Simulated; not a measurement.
# SiNH3 (triplet): correlated methods under varied settings at distance N1–H4 along a hydrogen transfer = 0.942 Å

What do other methods and options give for SiNH3 (triplet) at this geometry, and how long do they take?

The runs use an electronic-structure code, Gaussian basis; the settings change from run to run.

7 further runs of the same task are left out: 6 that didn't finish, 1 set aside as unsound or not needed.

## Step 1: The geometry

The geometry derives from fragments relaxed apart (PBE0/def2-TZVP) and kept rigid, so it is no stationary point. A hydrogen atom is moved between rigid fragments.

5 atoms, charge 0, spin multiplicity 3.

Atoms are counted from 1 here; the program's logs count them from 0.

Bond lengths: N1–H2 1.012 Å, N1–H3 1.012 Å, N1–H4 0.942 Å. Angles: H2–N1–H3 107.1°, H2–N1–H4 107.1°, H3–N1–H4 107.1°.

As a file:

```
atom    x (Å)    y (Å)    z (Å)
  N1  -1.9712  -0.0126  -0.0197
  H2  -2.2685   0.9552  -0.0197
  H3  -2.2685  -0.4149   0.8606
  H4  -1.0292  -0.0126  -0.0197
 Si5   1.1828  -0.0126  -0.0197
```

## Step 2: CCSDT(Q)/B on UHF/STO-3G

in.yaml

```yaml
crystal:
  periodic: [false, false, false]
  atoms:
    - {symbol: N, position_ang: [-1.971182, -0.012635, -0.019666]}
    - {symbol: H, position_ang: [-2.268461, 0.955198, -0.019665]}
    - {symbol: H, position_ang: [-2.268461, -0.414935, 0.860594]}
    - {symbol: H, position_ang: [-1.029182, -0.012635, -0.019666]}
    - {symbol: Si, position_ang: [1.182818, -0.012634, -0.019666]}
basis:
  gaussian: {orbitals: STO-3G, fitting: {mean_field: def2-universal-jkfit}}
magnetization: {spin_polarized: true, initial_magnetization: 2}
correlation: {method: ccsdt_q_b, electrons: outside_noble_gas}
accuracy: high
```

Run with:

```
$ dft run in.yaml --threads 1 --pin off --events-out ev --progress --plain --max-ram 2393MiB
```

The program printed, shortened:

```text
Functional definition: HF
  name "HF"
  cite "Fock, Z. Phys. 61, 126 (1930) doi:10.1007/BF01340294"
  parent pbe
[...]
259 factors; integrals over basis functions are off by at most 7.5e-3 eV
[...]
mean field -9276.60597759 eV, -340.9089817671 hartree, gradient 2.4e-8 eV, S^2 2.000315; 12 other end points of the search recorded, 0 dependent functions left out
determinant -9276.60597759 eV, -340.9089817671 hartree, with singles and doubles -9278.65788805 eV, -340.9843880857 hartree
determinant -9276.59165544 eV, -340.9084554377 hartree, with singles and doubles -9278.64284086 eV, -340.9838351115 hartree
determinant -9276.53665384 eV, -340.9064341661 hartree, with singles and doubles -9278.59895613 eV, -340.9822223777 hartree
determinant -9276.60597759 eV, -340.9089817671 hartree, with singles and doubles -9278.65833805 eV, -340.9844046228 hartree
determinant -9276.59165544 eV, -340.9084554377 hartree, with singles and doubles -9278.64286608 eV, -340.9838360383 hartree
determinant -9276.53665384 eV, -340.9064341661 hartree, with singles and doubles -9278.59880474 eV, -340.9822168139 hartree
6 core orbitals not correlated: weight in the atoms' cores, before any rotation towards them, 1.000 or more for the frozen orbitals, at most 0.000 for the correlated occupied ones
reference -9276.60597759 eV, -340.9089817671 hartree; 7, 5 occupied and 4, 6 virtual orbitals, 259 factors
second order -1.43689878 eV of doubles, -0.00000000 eV of singles
cycle   1  -1.83577705 eV  change   -4.0e-1 eV  update   4.9e-2
[...]
cycle  43  -2.05805353 eV  change   1.1e-10 eV  update  6.3e-10
perturbative correction -0.00084839 eV, -0.0000311777 hartree
Total energy: -9278.66487951 eV, -340.9846450172 hartree
```

Run time: 3 s. Hardware: 1 thread of Arm Neoverse V2, shared host.

From the report: ⟨S²⟩ of the determinant 2.000 (pure triplet: 2.00); correlation -2.0589 eV; T1 0.018; largest double amplitude 0.11.

## Step 3: CASSCF(4,5)/def2-SVP

Changes to in.yaml since step 2:

```diff
@@ -9,5 +9,5 @@
 basis:
-  gaussian: {orbitals: STO-3G, fitting: {mean_field: def2-universal-jkfit}}
-magnetization: {spin_polarized: true, initial_magnetization: 2}
-correlation: {method: ccsdt_q_b, electrons: outside_noble_gas}
-accuracy: high
+  gaussian: {orbitals: def2-SVP}
+magnetization: {spin_polarized: false, initial_magnetization: 2}
+correlation: {active_space: {window: {electrons: 4, orbitals: 5}}}
+scf: {lower_state_search: light}
```

Launched as before.

The program printed:

```text
Functional definition: HF
  name "HF"
  cite "Fock, Z. Phys. 61, 126 (1930) doi:10.1007/BF01340294"
  parent pbe
  exchange = exact_x
  correlation = 0
465 factors; integrals over basis functions are off by at most 1.5e-3 eV
mean field evaluation 1: about -9382.1410 eV, gradient 3.0e1 eV
mean field evaluation 2: about -9382.1413 eV, gradient 3.0e1 eV
mean field evaluation 4: about -9384.5992 eV, gradient 1.9e0 eV
mean field evaluation 8: about -9384.6206 eV, gradient 9.9e-2 eV
mean field evaluation 16: about -9384.7932 eV, gradient 3.4e-2 eV
mean field evaluation 32: about -9384.5873 eV, gradient 1.9e-1 eV
mean field evaluation 64: about -9384.6795 eV, gradient 1.5e0 eV
mean field -9384.79367570 eV, -344.8848063403 hartree, gradient 1.1e-6 eV, S^2 2.000000; 11 other end points of the search recorded, 0 dependent functions left out
reference -9384.79367570 eV, -344.8848063403 hartree; 13, 11 occupied and 34, 36 virtual orbitals, 465 factors
state -9385.39734458 eV, -344.9069907625 hartree
Total energy: -9385.39734458 eV, -344.9069907625 hartree
```

It took 3.7 s on 1 thread of Arm Neoverse V2, shared host.

From the report: 100 determinants; active occupations 1.98, 1.00, 1.00, 0.02, 0.00.

## Step 4: BCCD(T) on UHF/cc-pVDZ

Changes to in.yaml since step 3:

```diff
@@ -9,5 +9,5 @@
 basis:
-  gaussian: {orbitals: def2-SVP}
-magnetization: {spin_polarized: false, initial_magnetization: 2}
-correlation: {active_space: {window: {electrons: 4, orbitals: 5}}}
-scf: {lower_state_search: light}
+  gaussian: {orbitals: cc-pVDZ}
+magnetization: {spin_polarized: true, initial_magnetization: 2}
+correlation: {method: bccd_t, electrons: outside_noble_gas, diis_vectors: 2}
+accuracy: high
```

Launched as before.

The program printed, shortened:

```text
Functional definition: HF
  name "HF"
  cite "Fock, Z. Phys. 61, 126 (1930) doi:10.1007/BF01340294"
  parent pbe
[...]
994 factors; integrals over basis functions are off by at most 3.6e-9 eV
[...]
mean field -9388.80260954 eV, -345.0321319418 hartree, gradient 5.3e-8 eV, S^2 2.013475; 14 other end points of the search recorded, 0 dependent functions left out
determinant -9388.80260954 eV, -345.0321319418 hartree, with singles and doubles -9396.09926415 eV, -345.3002790527 hartree
determinant -9388.62397321 eV, -345.0255671775 hartree, with singles and doubles -9395.94870043 eV, -345.2947459380 hartree
determinant -9388.59171298 eV, -345.0243816361 hartree, with singles and doubles -9395.91272656 eV, -345.2934239227 hartree
determinant -9388.80260954 eV, -345.0321319418 hartree, with singles and doubles -9396.09929729 eV, -345.3002802704 hartree
determinant -9388.62397321 eV, -345.0255671775 hartree, with singles and doubles -9395.94833606 eV, -345.2947325476 hartree
determinant -9388.59171298 eV, -345.0243816361 hartree, with singles and doubles -9395.91247214 eV, -345.2934145729 hartree
6 core orbitals not correlated: weight in the atoms' cores, before any rotation towards them, 1.000 or more for the frozen orbitals, at most 0.000 for the correlated occupied ones
reference -9388.80260954 eV, -345.0321319418 hartree; 7, 5 occupied and 34, 36 virtual orbitals, 994 factors
second order -6.36461249 eV of doubles, -0.00000000 eV of singles
cycle   1  -7.29128821 eV  change    5.4e-3 eV  update   2.1e-3
[...]
cycle  68  -7.29017202 eV  change  -3.9e-11 eV  update   1.3e-9
perturbative correction -0.15021120 eV, -0.0055201599 hartree
Total energy: -9396.24299276 eV, -345.3055609818 hartree
```

It took 17 s on 1 thread of Arm Neoverse V2, shared host.

From the report: ⟨S²⟩ of the determinant 2.013 (pure triplet: 2.00); correlation -7.4404 eV; largest double amplitude 0.08.

## Step 5: BCCD(T)/cc-pVDZ

Changes to in.yaml since step 4:

```diff
@@ -11,3 +11,4 @@
 magnetization: {spin_polarized: true, initial_magnetization: 2}
-correlation: {method: bccd_t, electrons: outside_noble_gas, diis_vectors: 2}
-accuracy: high
+hamiltonian: {xc: {name: r2SCAN}}
+correlation: {method: bccd_t, electrons: outside_noble_gas}
+scf: {lower_state_search: full}
```

The command is unchanged.

The program printed, shortened:

```text
Functional definition: r2SCAN
  name "r2SCAN"
  cite "Furness, Kaplan, Ning, Perdew & Sun, J. Phys. Chem. Lett. 11, 8208 (2020) doi:10.1021/acs.jpclett.0c02405"
  cite "Furness, Kaplan, Ning, Perdew & Sun, J. Phys. Chem. Lett. 11, 9248 (2020) doi:10.1021/acs.jpclett.0c03077"
  parent r2scan
[...]
449 factors; integrals over basis functions are off by at most 1.1e-3 eV
[...]
mean field -9411.05681603 eV, -345.8499589455 hartree, gradient 1.8e-6 eV, S^2 2.008862; 13 other end points of the search recorded, 0 dependent functions left out
6 core orbitals not correlated: weight in the atoms' cores, before any rotation towards them, 1.000 or more for the frozen orbitals, at most 0.000 for the correlated occupied ones
reference -9388.52622090 eV, -345.0219748464 hartree; 7, 5 occupied and 34, 36 virtual orbitals, 449 factors
second order -6.55083080 eV of doubles, -0.17259584 eV of singles
cycle   1  -7.23323054 eV  change   -5.1e-1 eV  update   7.0e-2
[...]
cycle  19  -7.52463105 eV  change    1.5e-6 eV  update   9.4e-6
perturbative correction -0.15015729 eV, -0.0055181785 hartree
Total energy: -9396.20100923 eV, -345.3040181156 hartree
```

Run time: 25 s. Hardware: 1 thread of Arm Neoverse V2, shared host.

From the report: ⟨S²⟩ of the determinant 2.009 (pure triplet: 2.00); correlation -7.6748 eV; largest double amplitude 0.08.

## Step 6: The runs in one table

Where basis and cores are those of an earlier UCCSDT(Q)/cc-pVDZ run (-9396.2729 eV), and the state is the same kind, the miss against it is given.

```
                               level         correlated  functions  energy (eV)  from UCCSDT(Q) (meV)   time
            CCSDT(Q)/B on UHF/STO-3G  outside noble gas         17   -9278.6649                          3 s
                CASSCF(4,5)/def2-SVP                            47   -9385.3973                        3.7 s
              BCCD(T) on UHF/cc-pVDZ  outside noble gas         47   -9396.2430                  29.9   17 s
BCCD(T)/cc-pVDZ (on r2SCAN orbitals)  outside noble gas         47   -9396.2010                  71.9   25 s
```

## Step 7: Outcome

```
quantity                                       value
    runs                                           4
quickest               CCSDT(Q)/B on UHF/STO-3G, 3 s
 slowest  BCCD(T)/cc-pVDZ (on r2SCAN orbitals), 25 s
```

**Reading.** Total energies in different bases, with other cores or another treatment of relativity can't be set against each other. BCCD(T)/cc-pVDZ (on r2SCAN orbitals) took 8 times as long as CCSDT(Q)/B on UHF/STO-3G; the jobs differ in more than the method. Among the correlated runs with a miss given, it spans +30 to +72 meV. Cores frozen from Kohn-Sham orbitals shift the total energy.
